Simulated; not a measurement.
**SiNH5 (singlet): correlated methods under varied settings at distance N1–H4 along a hydrogen transfer = 1.110 Å**

Aim: run SiNH5 (singlet) at one geometry under a spread of methods and options, and see what each costs and gives.

Method: the settings change from run to run; program: unnamed code, Gaussian basis.

10 further runs of the same task are left out: 2 for a mislabelled method, 8 that didn't finish.

### 1 The geometry

The geometry derives from fragments relaxed apart (PBE0/def2-TZVP) and kept rigid, so it is no stationary point. A hydrogen atom is moved between rigid fragments.

7 atoms, charge 0, spin multiplicity 1.

Atoms are counted from 1 here; the program's logs count them from 0.

Bond lengths: N1–H2 1.012 Å, N1–H3 1.012 Å, N1–H4 1.110 Å, Si5–H6 1.526 Å, Si5–H7 1.526 Å. Angles: H2–N1–H3 107.1°, H2–N1–H4 107.1°, H3–N1–H4 107.1°, H6–Si5–H7 91.2°.

### 2 CCSD(T)/cc-pVDZ

The input, in.yaml:

```yaml
crystal:
  periodic: [false, false, false]
  atoms:
    - {symbol: N, position_ang: [-2.038775, 0.025300, -0.018825]}
    - {symbol: H, position_ang: [-2.336055, 0.993134, -0.018825]}
    - {symbol: H, position_ang: [-2.336054, -0.376999, 0.861435]}
    - {symbol: H, position_ang: [-0.928775, 0.025300, -0.018825]}
    - {symbol: Si, position_ang: [1.095225, 0.025300, -0.018825]}
    - {symbol: H, position_ang: [1.707405, -0.848984, 1.071187]}
    - {symbol: H, position_ang: [1.707405, -0.848984, -1.108837]}
basis:
  gaussian: {orbitals: cc-pVDZ, fitting: {mean_field: def2-universal-jkfit}}
magnetization: {spin_polarized: false}
hamiltonian: {xc: {name: PBE}}
correlation: {method: ccsd_t, electrons: all, diis_vectors: 12}
scf: {lower_state_search: off}
```

On the command line:

```console
> dft run in.yaml --threads 1 --pin off --events-out ev --progress --plain --max-ram 2393MiB
```

Output, shortened:

```text
Functional definition: PBE
  name "PBE"
  cite "Perdew, Burke & Ernzerhof, Phys. Rev. Lett. 77, 3865 (1996) doi:10.1103/PhysRevLett.77.3865"
  parent pbe
[...]
295 factors; integrals over basis functions are off by at most 3.8e-1 eV
[...]
mean field -9440.16875587 eV, -346.9198030019 hartree, gradient 5.1e-6 eV, S^2 0.000000; 0 other end points of the search recorded, 0 dependent functions left out
reference -9419.63587297 eV, -346.1652334730 hartree; 13, 13 occupied and 44, 44 virtual orbitals, 295 factors
second order -8.42391894 eV of doubles, -0.48174645 eV of singles
cycle   1  -9.32461932 eV  change   -4.3e-1 eV  update   8.3e-2
[...]
cycle  12  -9.73739886 eV  change   -1.6e-6 eV  update   2.5e-5
perturbative correction -0.24631344 eV, -0.0090518521 hartree
Total energy: -9429.61958527 eV, -346.5321281329 hartree
Checks for a lower state left out: stability, starts, cluster_reference, orbital_swaps, neighbouring_geometries, increment
```

It took 4.9 s on 1 thread of Intel Xeon Platinum 8488C, shared host.

From the report: correlation -9.9837 eV; T1 0.020; largest double amplitude 0.10. The orbitals are Kohn-Sham ones, so correlation energy and T1 don't compare with those on Hartree-Fock orbitals.

### 3 MP2 on RHF/6-31G

Edit in.yaml of step 2 so:

```diff
@@ -11,6 +11,5 @@
 basis:
-  gaussian: {orbitals: cc-pVDZ, fitting: {mean_field: def2-universal-jkfit}}
+  gaussian: {orbitals: 6-31G}
 magnetization: {spin_polarized: false}
-hamiltonian: {xc: {name: PBE}}
-correlation: {method: ccsd_t, electrons: all, diis_vectors: 12}
-scf: {lower_state_search: off}
+correlation: {method: mp2, electrons: all}
+scf: {lower_state_search: full}
```

Same command.

Output:

```text
Functional definition: HF
  name "HF"
  cite "Fock, Z. Phys. 61, 126 (1930) doi:10.1007/BF01340294"
  parent pbe
  exchange = exact_x
  correlation = 0
432 factors; integrals over basis functions are off by at most 2.6e-4 eV
mean field evaluation 1: about -9416.1454 eV, gradient 2.7e1 eV
mean field evaluation 2: about -9416.1438 eV, gradient 2.7e1 eV
mean field evaluation 4: about -9417.9944 eV, gradient 1.9e0 eV
mean field evaluation 8: about -9418.0265 eV, gradient 1.7e-3 eV
mean field -9418.02647562 eV, -346.1060892114 hartree, gradient 9.9e-6 eV, S^2 0.000000; 0 other end points of the search recorded, 0 dependent functions left out; unrestricted orbitals would lower it
reference -9418.02647562 eV, -346.1060892114 hartree; 13, 13 occupied and 19, 19 virtual orbitals, 432 factors
second order -4.73389162 eV of doubles, -0.00000000 eV of singles
Total energy: -9422.76036724 eV, -346.2800565196 hartree
```

Run time: 0.55 s. Hardware: 1 thread of Intel Xeon Platinum 8488C, shared host.

### 4 CCSD on RHF/def2-SVP

Edit in.yaml of step 3 so:

```diff
@@ -11,5 +11,5 @@
 basis:
-  gaussian: {orbitals: 6-31G}
+  gaussian: {orbitals: def2-SVP}
 magnetization: {spin_polarized: false}
-correlation: {method: mp2, electrons: all}
-scf: {lower_state_search: full}
+correlation: {method: ccsd, electrons: all}
+output: {forces: true}
```

Same command.

Output, shortened:

```text
Functional definition: HF
  name "HF"
  cite "Fock, Z. Phys. 61, 126 (1930) doi:10.1007/BF01340294"
  parent pbe
[...]
572 factors; integrals over basis functions are off by at most 1.3e-3 eV
[...]
mean field -9416.43262593 eV, -346.0475163158 hartree, gradient 2.3e-6 eV, S^2 0.000000; 0 other end points of the search recorded, 0 dependent functions left out; unrestricted orbitals would lower it
reference -9416.43262593 eV, -346.0475163158 hartree; 13, 13 occupied and 44, 44 virtual orbitals, 572 factors
second order -8.02554875 eV of doubles, -0.00000000 eV of singles
cycle   1  -8.76250204 eV  change   -7.4e-1 eV  update   7.4e-2
[...]
cycle  15  -9.13903199 eV  change   -3.3e-7 eV  update   1.9e-6
[...]
Total energy: -9425.57165792 eV, -346.3833695466 hartree
Atom 0 at    -2.038775     0.025300    -0.018825 Å, force     2.227190    -0.778929    -0.629484 eV/Å
Atom 1 at    -2.336055     0.993134    -0.018825 Å, force     0.229172     0.367735     0.106170 eV/Å
Atom 2 at    -2.336054    -0.376999     0.861435 Å, force     0.030109    -0.050292     0.357273 eV/Å
Atom 3 at    -0.928775     0.025300    -0.018825 Å, force    -3.437971     0.434842     0.192372 eV/Å
Atom 4 at     1.095225     0.025300    -0.018825 Å, force     1.309261    -0.056112    -0.063311 eV/Å
Atom 5 at     1.707405    -0.848984     1.071187 Å, force    -0.183754     0.028059     0.011458 eV/Å
Atom 6 at     1.707405    -0.848984    -1.108837 Å, force    -0.174006     0.054697     0.025523 eV/Å
Dipole moment:     0.098466     0.154379     0.265534 e Å
```

It took 11 s on 1 thread of Intel Xeon Platinum 8488C, shared host.

From the report: correlation -9.1390 eV; T1 0.009; largest double amplitude 0.10.

### 5 The runs in one table

```
                            level  correlated  functions  energy (eV)    time
CCSD(T)/cc-pVDZ (on PBE orbitals)         all         57   -9429.6196   4.9 s
                 MP2 on RHF/6-31G         all         32   -9422.7604  0.55 s
             CCSD on RHF/def2-SVP         all         57   -9425.5717    11 s
```

### 6 Results

| quantity | value |
| --- | --- |
| runs | 3 |
| quickest | MP2 on RHF/6-31G, 0.55 s |
| slowest | CCSD on RHF/def2-SVP, 11 s |

In words: Total energies in different bases, with other cores or another treatment of relativity can't be set against each other. CCSD on RHF/def2-SVP took 20 times as long as MP2 on RHF/6-31G; the jobs differ in more than the method.
